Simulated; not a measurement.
# Al₂NH+ (doublet): correlated methods under varied settings

Aim: run Al₂NH+ (doublet) at one geometry under a spread of methods and options, and see what each costs and gives.

Method: the settings change from run to run; program: unnamed code, Gaussian basis.

18 further runs of the same task are left out: 11 that didn't finish, 7 set aside as unsound or not needed.

### 1 The system

The geometry is a PBE0/def2-TZVP stationary point (not a proven minimum) of the parent state, kept for this charge and spin.

4 atoms, charge 1, spin multiplicity 2.

Atoms are counted from 1 here; the program's logs count them from 0.

Bond lengths: Al2–N3 1.637 Å, N3–H4 1.000 Å. Angles: Al2–N3–H4 180.0°.

### 2 BCCD(T) on UHF/cc-pVDZ

in.yaml

```yaml
crystal:
  periodic: [false, false, false]
  atoms:
    - {symbol: Al, position_ang: [0.000000, 0.000000, -3.130600]}
    - {symbol: Al, position_ang: [0.000000, 0.000000, -0.381202]}
    - {symbol: N, position_ang: [0.000000, 0.000000, 1.255893]}
    - {symbol: H, position_ang: [0.000000, 0.000000, 2.255908]}
basis:
  gaussian: {orbitals: cc-pVDZ}
total_charge: 1
magnetization: {spin_polarized: true, initial_magnetization: 1}
correlation: {method: bccd_t, electrons: valence, diis_vectors: 1}
scf: {omitted_lower_state_checks: [cluster_reference]}
```

The run is started by

```console
dft run in.yaml --threads 1 --pin off --events-out ev --progress --plain --max-ram 2393MiB
```

The log of the run (excerpt; [...] marks lines left out):

```text
Functional definition: HF
  name "HF"
  cite "Fock, Z. Phys. 61, 126 (1930) doi:10.1007/BF01340294"
  parent pbe
[...]
544 factors; integrals over basis functions are off by at most 1.3e-3 eV
[...]
mean field -14655.73872578 eV, -538.5884641560 hartree, gradient 2.5e-6 eV, S^2 0.916333; 22 other end points of the search recorded, 0 dependent functions left out
11 core orbitals not correlated: weight in the atoms' cores, before any rotation towards them, 1.000 or more for the frozen orbitals, at most 0.000 for the correlated occupied ones
reference -14655.73872578 eV, -538.5884641560 hartree; 6, 5 occupied and 38, 39 virtual orbitals, 544 factors
second order -5.55649633 eV of doubles, -0.00000000 eV of singles
cycle   1  -6.24790800 eV  change   -6.9e-1 eV  update   9.5e-2
[...]
cycle  62  -6.70639239 eV  change    2.0e-7 eV  update   1.3e-5
perturbative correction -0.18622105 eV, -0.0068434975 hartree
Total energy: -14662.63133923 eV, -538.8417630282 hartree
Checks for a lower state left out: cluster_reference
```

Run time: 32 s. Hardware: 1 thread of Intel Xeon at 2.50GHz, shared host.

From the report: ⟨S²⟩ of the determinant 0.916 (pure doublet: 0.75); correlation -6.8926 eV; largest double amplitude 0.08.

### 3 CISD/def2-SVP

in.yaml

```yaml
crystal:
  periodic: [false, false, false]
  atoms:
    - {symbol: Al, position_ang: [0.000000, 0.000000, -3.130600]}
    - {symbol: Al, position_ang: [0.000000, 0.000000, -0.381202]}
    - {symbol: N, position_ang: [0.000000, 0.000000, 1.255893]}
    - {symbol: H, position_ang: [0.000000, 0.000000, 2.255908]}
basis:
  gaussian: {orbitals: def2-SVP}
total_charge: 1
magnetization: {spin_polarized: false, initial_magnetization: 1}
correlation: {active_space: {ras: {orbitals: [5, 1, 38], electrons: 11, max_holes: 2, max_particles: 2}, fixed_orbitals: true}}
scf: {lower_state_search: light}
```

The command is unchanged.

The log of the run (excerpt; [...] marks lines left out):

```text
Functional definition: HF
  name "HF"
  cite "Fock, Z. Phys. 61, 126 (1930) doi:10.1007/BF01340294"
  parent pbe
[...]
511 factors; integrals over basis functions are off by at most 8.8e-4 eV
[...]
mean field -14650.00337410 eV, -538.3776938691 hartree, gradient 1.5e-6 eV, S^2 0.750000; 8 other end points of the search recorded, 0 dependent functions left out
reference -14650.00337410 eV, -538.3776938691 hartree; 17, 16 occupied and 38, 39 virtual orbitals, 511 factors
state -14656.09457439 eV, -538.6015413512 hartree
Total energy: -14656.09457439 eV, -538.6015413512 hartree
```

Wall time 12 s (1 thread of Intel Xeon at 2.50GHz, shared host).

From the report: 26,939 determinants.

### 4 MP2 on ROHF/cc-pVDZ

in.yaml

```yaml
crystal:
  periodic: [false, false, false]
  atoms:
    - {symbol: Al, position_ang: [0.000000, 0.000000, -3.130600]}
    - {symbol: Al, position_ang: [0.000000, 0.000000, -0.381202]}
    - {symbol: N, position_ang: [0.000000, 0.000000, 1.255893]}
    - {symbol: H, position_ang: [0.000000, 0.000000, 2.255908]}
basis:
  gaussian: {orbitals: cc-pVDZ, fitting: {mean_field: def2-universal-jkfit}}
total_charge: 1
magnetization: {spin_polarized: false, initial_magnetization: 1}
correlation: {method: mp2, electrons: outside_noble_gas}
```

The command is unchanged.

The log of the run (excerpt; [...] marks lines left out):

```text
Functional definition: HF
  name "HF"
  cite "Fock, Z. Phys. 61, 126 (1930) doi:10.1007/BF01340294"
  parent pbe
[...]
351 factors; integrals over basis functions are off by at most 1.9e-1 eV
[...]
mean field -14655.62771211 eV, -538.5843844789 hartree, gradient 1.1e-6 eV, S^2 0.750000; 7 other end points of the search recorded, 0 dependent functions left out
[...]
11 core orbitals not correlated: weight in the atoms' cores, before any rotation towards them, 1.000 or more for the frozen orbitals, at most 0.000 for the correlated occupied ones
reference -14655.62771211 eV, -538.5843844789 hartree; 6, 5 occupied and 38, 39 virtual orbitals, 351 factors
second order -5.69750253 eV of doubles, -0.06364964 eV of singles
Total energy: -14661.38886428 eV, -538.7961029159 hartree
```

Run time: 23 s. Hardware: 1 thread of Intel Xeon at 2.50GHz, shared host.

### 5 CISD/def2-SVPD

in.yaml, as its differences from that of step 4:

```diff
@@ -8,5 +8,7 @@
 basis:
-  gaussian: {orbitals: cc-pVDZ, fitting: {mean_field: def2-universal-jkfit}}
+  gaussian: {orbitals: def2-SVPD}
 total_charge: 1
 magnetization: {spin_polarized: false, initial_magnetization: 1}
-correlation: {method: mp2, electrons: outside_noble_gas}
+correlation: {active_space: {ras: {orbitals: [5, 1, 59], electrons: 11, max_holes: 2, max_particles: 2}, fixed_orbitals: true}}
+accuracy: high
+output: {forces: true}
```

The command is unchanged.

The log of the run (excerpt; [...] marks lines left out):

```text
Functional definition: HF
  name "HF"
  cite "Fock, Z. Phys. 61, 126 (1930) doi:10.1007/BF01340294"
  parent pbe
[...]
1309 factors; integrals over basis functions are off by at most 3.9e-9 eV
[...]
mean field -14650.14562335 eV, -538.3829214326 hartree, gradient 5.9e-8 eV, S^2 0.750000; 9 other end points of the search recorded, 0 dependent functions left out
reference -14650.14562335 eV, -538.3829214326 hartree; 17, 16 occupied and 59, 60 virtual orbitals, 1309 factors
state -14656.47145753 eV, -538.6153915510 hartree
[...]
Total energy: -14656.47145753 eV, -538.6153915510 hartree
Atom 0 at     0.000000     0.000000    -3.130600 Å, force     0.000000    -0.000000    -1.002813 eV/Å
Atom 1 at     0.000000     0.000000    -0.381202 Å, force    -0.000000    -0.000000    -3.268220 eV/Å
Atom 2 at     0.000000     0.000000     1.255893 Å, force     0.000000     0.000000     3.750577 eV/Å
Atom 3 at     0.000000     0.000000     2.255908 Å, force    -0.000000    -0.000000     0.520455 eV/Å
Dipole moment:     0.000000    -0.000000    -0.309100 e Å
```

It took 62 s on 1 thread of Intel Xeon at 2.50GHz, shared host; peak memory 0.73 GiB.

From the report: 64,556 determinants.

### 6 BCCD on UHF/cc-pVDZ

in.yaml

```yaml
crystal:
  periodic: [false, false, false]
  atoms:
    - {symbol: Al, position_ang: [0.000000, 0.000000, -3.130600]}
    - {symbol: Al, position_ang: [0.000000, 0.000000, -0.381202]}
    - {symbol: N, position_ang: [0.000000, 0.000000, 1.255893]}
    - {symbol: H, position_ang: [0.000000, 0.000000, 2.255908]}
basis:
  gaussian: {orbitals: cc-pVDZ}
total_charge: 1
magnetization: {spin_polarized: true, initial_magnetization: 1}
correlation: {method: bccd, electrons: outside_noble_gas, diis_vectors: 12}
scf: {lower_state_search: light}
```

Launched as before.

The log of the run (excerpt; [...] marks lines left out):

```text
Functional definition: HF
  name "HF"
  cite "Fock, Z. Phys. 61, 126 (1930) doi:10.1007/BF01340294"
  parent pbe
[...]
544 factors; integrals over basis functions are off by at most 1.3e-3 eV
[...]
mean field -14655.73872578 eV, -538.5884641560 hartree, gradient 2.5e-6 eV, S^2 0.916333; 28 other end points of the search recorded, 0 dependent functions left out
determinant -14655.73872578 eV, -538.5884641560 hartree, with singles and doubles -14662.44571573 eV, -538.8349414905 hartree
determinant -14654.52946772 eV, -538.5440247419 hartree, with singles and doubles -14661.19404649 eV, -538.7889434942 hartree
determinant -14654.35756428 eV, -538.5377074071 hartree, with singles and doubles -14660.41781375 eV, -538.7604174671 hartree
determinant -14654.20113122 eV, -538.5319585980 hartree, with singles and doubles -14661.43109911 eV, -538.7976550175 hartree
[...]
determinant -14653.83749141 eV, -538.5185950815 hartree, with singles and doubles -14661.48844059 eV, -538.7997622780 hartree
determinant -14653.82349247 eV, -538.5180806300 hartree, with singles and doubles -14661.44568182 eV, -538.7981909221 hartree
determinant -14653.79951768 eV, -538.5171995727 hartree, with singles and doubles -14660.07951964 eV, -538.7479853881 hartree
determinant -14652.28528881 eV, -538.4615526881 hartree, with singles and doubles -14658.46808638 eV, -538.6887663079 hartree
11 core orbitals not correlated: weight in the atoms' cores, before any rotation towards them, 1.000 or more for the frozen orbitals, at most 0.000 for the correlated occupied ones
reference -14655.73872578 eV, -538.5884641560 hartree; 6, 5 occupied and 38, 39 virtual orbitals, 544 factors
second order -5.55649633 eV of doubles, -0.00000000 eV of singles
cycle   1  -6.72641738 eV  change   -1.9e-2 eV  update   2.0e-2
[...]
cycle  15  -6.70638936 eV  change    1.2e-6 eV  update   1.3e-5
Total energy: -14662.44511514 eV, -538.8349194193 hartree
```

It took 67 s on 1 thread of Intel Xeon at 2.50GHz, shared host.

From the report: ⟨S²⟩ of the determinant 0.916 (pure doublet: 0.75); correlation -6.7064 eV; largest double amplitude 0.08.

### 7 All runs side by side

Where basis and cores are those of an earlier UCCSDT(Q)/cc-pVDZ run (-14662.6799 eV), and the state is the same kind, the miss against it is given.

| level | correlated | functions | energy (eV) | from UCCSDT(Q) (meV) | time |
| --- | --- | --- | --- | --- | --- |
| BCCD(T) on UHF/cc-pVDZ | valence | 55 | -14662.6313 | 48.6 | 32 s |
| CISD/def2-SVP | outside noble gas | 55 | -14656.0946 |  | 12 s |
| MP2 on ROHF/cc-pVDZ | outside noble gas | 55 | -14661.3889 | 1291.0 | 23 s |
| CISD/def2-SVPD | outside noble gas | 76 | -14656.4715 |  | 62 s |
| BCCD on UHF/cc-pVDZ | outside noble gas | 55 | -14662.4451 | 234.8 | 67 s |

### 8 Outcome

| quantity | value |
| --- | --- |
| runs | 5 |
| quickest | CISD/def2-SVP, 12 s |
| slowest | BCCD on UHF/cc-pVDZ, 67 s |

**Reading.** Total energies in different bases, with other cores or another treatment of relativity can't be set against each other. BCCD on UHF/cc-pVDZ took 6 times as long as CISD/def2-SVP; the jobs differ in more than the method. Among the correlated runs with a miss given, it spans +49 to +1291 meV.
